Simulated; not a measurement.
# C₅H₅N: a spread of methods and bases, part 2 of 2

Gaussian basis; the settings change from run to run. Earlier steps stand in the parts before.

## (6) wB97M-V/def2-TZVPP

This run has a grid of angular degree 11.

Contents of in.yaml:

```yaml
crystal:
  periodic: [false, false, false]
  atoms:
    - {symbol: C, position_ang: [1.636558, -1.384104, -0.557415]}
    - {symbol: C, position_ang: [0.590543, -0.582953, -0.761421]}
    - {symbol: C, position_ang: [-0.086427, 0.113850, 0.303552]}
    - {symbol: C, position_ang: [-1.138998, 0.921693, 0.107574]}
    - {symbol: C, position_ang: [-1.790498, 1.597537, 1.168556]}
    - {symbol: N, position_ang: [-2.332304, 2.155029, 2.020289]}
    - {symbol: H, position_ang: [2.126879, -1.895824, -1.376048]}
    - {symbol: H, position_ang: [2.032312, -1.550285, 0.439055]}
    - {symbol: H, position_ang: [0.211617, -0.431819, -1.769102]}
    - {symbol: H, position_ang: [0.287006, -0.032827, 1.313348]}
    - {symbol: H, position_ang: [-1.536688, 1.089713, -0.888378]}
basis:
  gaussian: {orbitals: def2-TZVPP, final_grid: {core_spheres: 5, valence_spheres: 4, degree: 11}}
hamiltonian: {xc: {name: wB97M-V}}
output: {forces: true}
```

Launch:

```
dft run in.yaml --threads 4 --pin off --events-out ev --progress --plain --max-ram 10444MiB
```

Output:

```text
Functional definition: wB97M-V
  name "wB97M-V"
  cite "Mardirossian & Head-Gordon, J. Chem. Phys. 144, 214110 (2016) doi:10.1063/1.4952647"
  cite "Becke, J. Chem. Phys. 107, 8554 (1997) doi:10.1063/1.475007"
  cite "Vydrov & Van Voorhis, J. Chem. Phys. 133, 244103 (2010) doi:10.1063/1.3521275"
  # Of w^i u^j: cxij and so on, Table III.
  parameter omega = 0.3/bohr
  parameter cx = 0.15
  parameter cx01 = 1.007
  parameter cx10 = 0.259
  parameter css00 = 0.443
  parameter css04 = -1.437
  parameter css10 = -4.535
  parameter css20 = -3.390
  parameter css43 = 4.278
  parameter cos00 = 1.000
  parameter cos10 = 1.358
  parameter cos20 = 2.924
  parameter cos21 = -8.812
  parameter cos60 = -1.390
  parameter cos61 = 9.142
  parameter b = 6.0
  parameter c = 0.01
  gx(w, u) = 1 - cx + cx01*u + cx10*w
  gss(w, u) = css00 + css04*u^4 + css10*w + css20*w^2 + css43*w^4*u^3
  gos(w, u) = cos00 + cos10*w + (cos20 + cos21*u)*w^2 + (cos60 + cos61*u)*w^6
  exchange = spin_sum(e_x_unif_sr(omega)*gx(b97_w, b97_u_x)) + cx*exact_x_sr(omega) + exact_x_lr(omega)
  correlation = spin_sum(e_c_pw_mod_same_spin*gss(b97_w, b97_u_same))
      + integral(e_c_pw_mod_opposite_spin*gos(b97_w_opposite, b97_u_opposite)) + vv10(b, c)
1350 factors; their error is unknown
330 factors; integrals over basis functions are off by at most 6.5e-6 eV
mean field evaluation 1: about -6749.5008 eV, gradient 4.9e1 eV
mean field evaluation 2: about -6750.6434 eV, gradient 4.6e1 eV
mean field evaluation 4: about -6754.6705 eV, gradient 2.2e0 eV
mean field evaluation 8: about -6754.7016 eV, gradient 1.2e-1 eV
mean field evaluation 16: about -6754.6916 eV, gradient 6.3e-4 eV
mean field -6754.69162063 eV, -248.2303385636 hartree, gradient 5.8e-5 eV, S^2 0.000000; 0 other end points of the search recorded, 0 dependent functions left out
the calculation of the forces begins
reference -6754.69164563 eV, -248.2303394826 hartree; 21, 21 occupied and 235, 235 virtual orbitals, 1350 factors
Total energy: -6754.69164563 eV, -248.2303394826 hartree
Atom 0 at     1.636558    -1.384104    -0.557415 Å, force    -0.155212     0.123773     0.003701 eV/Å
Atom 1 at     0.590543    -0.582953    -0.761421 Å, force     0.379346    -0.364489    -0.423605 eV/Å
Atom 2 at    -0.086427     0.113850     0.303552 Å, force    -0.465219     0.430067     0.402941 eV/Å
Atom 3 at    -1.138998     0.921693     0.107574 Å, force     0.468825    -0.438239    -0.436606 eV/Å
Atom 4 at    -1.790498     1.597537     1.168556 Å, force    -0.371435     0.393212     0.656255 eV/Å
Atom 5 at    -2.332304     2.155029     2.020289 Å, force     0.172237    -0.183129    -0.310095 eV/Å
Atom 6 at     2.126879    -1.895824    -1.376048 Å, force    -0.050724     0.049933     0.064460 eV/Å
Atom 7 at     2.032312    -1.550285     0.439055 Å, force    -0.008397     0.001259    -0.036379 eV/Å
Atom 8 at     0.211617    -0.431819    -1.769102 Å, force    -0.002283     0.012793     0.073313 eV/Å
Atom 9 at     0.287006    -0.032827     1.313348 Å, force     0.026388    -0.030454    -0.063687 eV/Å
Atom 10 at    -1.536688     1.089713    -0.888378 Å, force     0.006475     0.005275     0.069703 eV/Å
Dipole moment:     0.555173    -0.532057    -0.609159 e Å
```

It took 2.9 s on 4 threads of Intel Xeon 6975P-C, shared host; peak memory 0.81 GiB.

Largest force 0.850 eV/Å, dipole 4.71 D.

## (7) B3LYP5/6-31G*

Changes to in.yaml since step 6:

```diff
@@ -15,4 +15,3 @@
 basis:
-  gaussian: {orbitals: def2-TZVPP, final_grid: {core_spheres: 5, valence_spheres: 4, degree: 11}}
-hamiltonian: {xc: {name: wB97M-V}}
-output: {forces: true}
+  gaussian: {orbitals: "6-31G*"}
+hamiltonian: {xc: {name: B3LYP5}}
```

The command is unchanged.

Output:

```text
Functional definition: B3LYP5
  name "B3LYP5"
  cite "Stephens, Devlin, Chabalowski & Frisch, J. Phys. Chem. 98, 11623 (1994) doi:10.1021/j100096a001"
  cite "Becke, Phys. Rev. A 38, 3098 (1988) doi:10.1103/PhysRevA.38.3098"
  cite "Lee, Yang & Parr, Phys. Rev. B 37, 785 (1988) doi:10.1103/PhysRevB.37.785"
  cite "Vosko, Wilk & Nusair, Can. J. Phys. 58, 1200 (1980) doi:10.1139/p80-159"
  parameter a0 = 0.2
  parameter ax = 0.72
  parameter ac = 0.81
  exchange = (1 - a0 - ax)*slater_x + ax*b88_x + a0*exact_x
  correlation = (1 - ac)*vwn5_c + ac*lyp_c
1211 factors; their error is unknown
mean field evaluation 1: about -6743.8338 eV, gradient 5.4e1 eV
mean field evaluation 2: about -6737.8778 eV, gradient 7.5e1 eV
mean field evaluation 4: about -6750.7248 eV, gradient 2.1e0 eV
mean field evaluation 8: about -6750.7370 eV, gradient 1.2e-1 eV
mean field evaluation 16: about -6750.6873 eV, gradient 2.6e-4 eV
mean field -6750.68728299 eV, -248.0831818697 hartree, gradient 1.4e-5 eV, S^2 0.000000; 0 other end points of the search recorded, 0 dependent functions left out
reference -6750.68749554 eV, -248.0831896806 hartree; 21, 21 occupied and 79, 79 virtual orbitals, 1211 factors
Total energy: -6750.68749554 eV, -248.0831896806 hartree
```

It took 0.45 s on 4 threads of Intel Xeon 6975P-C, shared host.

## (8) HF/cc-pVTZ-DK

Options: density fitting with def2-universal-jkfit, the search for lower states set to light.

Changes to in.yaml since step 7:

```diff
@@ -15,3 +15,5 @@
 basis:
-  gaussian: {orbitals: "6-31G*"}
-hamiltonian: {xc: {name: B3LYP5}}
+  gaussian: {orbitals: cc-pVTZ-DK, fitting: {mean_field: def2-universal-jkfit}}
+hamiltonian: {xc: {name: HF}}
+scf: {lower_state_search: light}
+output: {forces: true}
```

The command is unchanged.

Output:

```text
Functional definition: HF
  name "HF"
  cite "Fock, Z. Phys. 61, 126 (1930) doi:10.1007/BF01340294"
  parent pbe
  exchange = exact_x
  correlation = 0
542 factors; integrals over basis functions are off by at most 9.3e-1 eV
mean field evaluation 1: about -6712.9909 eV, gradient 3.8e1 eV
mean field evaluation 2: about -6715.7433 eV, gradient 2.4e1 eV
mean field evaluation 4: about -6716.9464 eV, gradient 1.7e0 eV
mean field -6716.95533014 eV, -246.8435554669 hartree, gradient 8.5e-5 eV, S^2 0.000000; 0 other end points of the search recorded, 0 dependent functions left out
the calculation of the forces begins
reference -6716.95533014 eV, -246.8435554669 hartree; 21, 21 occupied and 229, 229 virtual orbitals, 542 factors
Total energy: -6716.95533014 eV, -246.8435554669 hartree
Relativity: scalar
Atom 0 at     1.636558    -1.384104    -0.557415 Å, force    -0.365000     0.285109    -0.033297 eV/Å
Atom 1 at     0.590543    -0.582953    -0.761421 Å, force     0.753471    -0.703407    -0.701714 eV/Å
Atom 2 at    -0.086427     0.113850     0.303552 Å, force    -0.875680     0.799836     0.694502 eV/Å
Atom 3 at    -1.138998     0.921693     0.107574 Å, force     0.886145    -0.823659    -0.796616 eV/Å
Atom 4 at    -1.790498     1.597537     1.168556 Å, force    -1.769171     1.834206     2.872554 eV/Å
Atom 5 at    -2.332304     2.155029     2.020289 Å, force     1.518478    -1.564413    -2.400300 eV/Å
Atom 6 at     2.126879    -1.895824    -1.376048 Å, force    -0.186247     0.192511     0.298364 eV/Å
Atom 7 at     2.032312    -1.550285     0.439055 Å, force    -0.131515     0.048720    -0.374675 eV/Å
Atom 8 at     0.211617    -0.431819    -1.769102 Å, force     0.175628    -0.080415     0.396887 eV/Å
Atom 9 at     0.287006    -0.032827     1.313348 Å, force    -0.160567     0.068689    -0.396459 eV/Å
Atom 10 at    -1.536688     1.089713    -0.888378 Å, force     0.154459    -0.057178     0.440754 eV/Å
Dipole moment:     0.616860    -0.586503    -0.645430 e Å
```

Run time: 0.75 s. Hardware: 4 threads of Intel Xeon 6975P-C, shared host.

Largest force 3.840 eV/Å, dipole 5.13 D.

## (9) PBE0-DH/cc-pVTZ

Set apart from the defaults: a point charge of 1.00 e beside it.

Changes to in.yaml since step 8:

```diff
@@ -15,5 +15,3 @@
 basis:
-  gaussian: {orbitals: cc-pVTZ-DK, fitting: {mean_field: def2-universal-jkfit}}
-hamiltonian: {xc: {name: HF}}
-scf: {lower_state_search: light}
-output: {forces: true}
+  gaussian: {orbitals: cc-pVTZ, point_charges: [{charge: 1.00, position_ang: [5.026, 0.826, -0.249]}]}
+hamiltonian: {xc: {name: PBE0-DH}}
```

Launched as before.

Output:

```text
Functional definition: PBE0-DH
  name "PBE0-DH"
  cite "Brémond & Adamo, J. Chem. Phys. 135, 024106 (2011) doi:10.1063/1.3604569"
  cite "Perdew, Burke & Ernzerhof, Phys. Rev. Lett. 77, 3865 (1996) doi:10.1103/PhysRevLett.77.3865"
  parameter a = 1/2
  parameter c = 1/8
  exchange = (1 - a)*pbe_x + a*exact_x
  correlation = (1 - c)*pbe_c + c*(mp2_os + mp2_ss)
1443 factors; integrals over basis functions are off by at most 9.4e-4 eV
mean field evaluation 1: about -6739.7024 eV, gradient 4.7e1 eV
mean field evaluation 2: about -6739.9665 eV, gradient 4.7e1 eV
mean field evaluation 4: about -6744.3134 eV, gradient 1.5e1 eV
mean field evaluation 8: about -6744.7949 eV, gradient 1.1e0 eV
mean field evaluation 16: about -6744.7980 eV, gradient 5.7e-4 eV
mean field -6744.79798293 eV, -247.8667540844 hartree, gradient 2.8e-6 eV, S^2 0.000000; 0 other end points of the search recorded, 0 dependent functions left out
6 core orbitals not correlated: weight in the atoms' cores, before any rotation towards them, 1.000 or more for the frozen orbitals, at most 0.000 for the correlated occupied ones
reference -6744.79800058 eV, -247.8667547329 hartree; 15, 15 occupied and 229, 229 virtual orbitals, 1443 factors
second order -32.92578498 eV of doubles, -0.00000000 eV of singles
Total energy: -6748.91372370 eV, -248.0180047679 hartree
```

Wall time 2.8 s (4 threads of Intel Xeon 6975P-C, shared host); peak memory 0.62 GiB.

## (10) HF/def2-SVPD

Options: charge -1, multiplicity 2, a grid of angular degree 47, the search for lower states set to off.

Changes to in.yaml since step 9:

```diff
@@ -15,3 +15,6 @@
 basis:
-  gaussian: {orbitals: cc-pVTZ, point_charges: [{charge: 1.00, position_ang: [5.026, 0.826, -0.249]}]}
-hamiltonian: {xc: {name: PBE0-DH}}
+  gaussian: {orbitals: def2-SVPD, final_grid: {core_spheres: 20, valence_spheres: 16, degree: 47}}
+total_charge: -1
+magnetization: {spin_polarized: true, initial_magnetization: 1}
+hamiltonian: {xc: {name: HF}}
+scf: {lower_state_search: off}
```

Launched as before.

Output:

```text
Functional definition: HF
  name "HF"
  cite "Fock, Z. Phys. 61, 126 (1930) doi:10.1007/BF01340294"
  parent pbe
  exchange = exact_x
  correlation = 0
these checks for a lower state are left out or cut short: stability, starts, cluster_reference, orbital_swaps, neighbouring_geometries, increment
1647 factors; their error is unknown
mean field evaluation 1: about -6702.4627 eV, gradient 2.5e1 eV
mean field evaluation 2: about -6704.9093 eV, gradient 1.8e1 eV
mean field evaluation 4: about -6706.3615 eV, gradient 1.3e0 eV
mean field evaluation 8: about -6706.4313 eV, gradient 1.8e-1 eV
mean field evaluation 16: about -6706.5524 eV, gradient 1.7e-6 eV
mean field -6706.55241404 eV, -246.4612553516 hartree, gradient 2.5e-6 eV, S^2 0.868863; 0 other end points of the search recorded, 0 dependent functions left out
reference -6706.55241404 eV, -246.4612553516 hartree; 22, 21 occupied and 138, 139 virtual orbitals, 1647 factors
Total energy: -6706.55241404 eV, -246.4612553516 hartree
Checks for a lower state left out: stability, starts, cluster_reference, orbital_swaps, neighbouring_geometries, increment
```

Wall time 0.95 s (4 threads of Intel Xeon 6975P-C, shared host).

⟨S²⟩ 0.869. The spin excess of 0.12 shows a contaminated determinant.

## (11) All runs side by side

| level | charge | multiplicity | geometry | functions | energy (eV) | time |
| --- | --- | --- | --- | --- | --- | --- |
| SVWN5/def2-mTZVPP | -1 | 2 | relaxed | 144 | -6696.696 | 0.6 s |
| B2PLYP/6-31G* | 0 | 1 | shaken | 100 | -6746.714 | 1.9 s |
| revPBE/pcseg-2 | 0 | 1 | shaken | 250 | -6752.281 | 1 s |
| CAM-B3LYP/def2-TZVP | 0 | 1 | shaken | 216 | -6749.898 | 1.9 s |
| wB97M-V/def2-TZVPP | 0 | 1 | relaxed | 256 | -6754.692 | 2.9 s |
| B3LYP5/6-31G* | 0 | 1 | relaxed | 100 | -6750.687 | 0.45 s |
| HF/cc-pVTZ-DK | 0 | 1 | relaxed | 250 | -6716.955 | 0.75 s |
| PBE0-DH/cc-pVTZ | 0 | 1 | relaxed, point charge | 250 | -6748.914 | 2.8 s |
| HF/def2-SVPD | -1 | 2 | relaxed | 160 | -6706.552 | 0.95 s |

## (12) Results

What follows sums up all 2 parts.

| quantity | value |
| --- | --- |
| runs | 9 |
| quickest | B3LYP5/6-31G*, 0.45 s |
| slowest | wB97M-V/def2-TZVPP, 2.9 s |
| spread of total energies, same state and geometry | 37.7 eV |
| dipole, same state and geometry | 4.71 to 5.13 D |

What this shows: wB97M-V/def2-TZVPP took 6 times as long as B3LYP5/6-31G*. The jobs differ in tasks and options as well as level. Total energies at one charge and spin differ by 38 eV between levels, so only differences within one level mean anything. At the PBE0-D4/def2-TZVP geometry and in the same state, runs without warnings or point charges leave forces up to 3.84 eV/Å (HF/cc-pVTZ-DK), against 14.7 eV/Å where the atoms were moved.
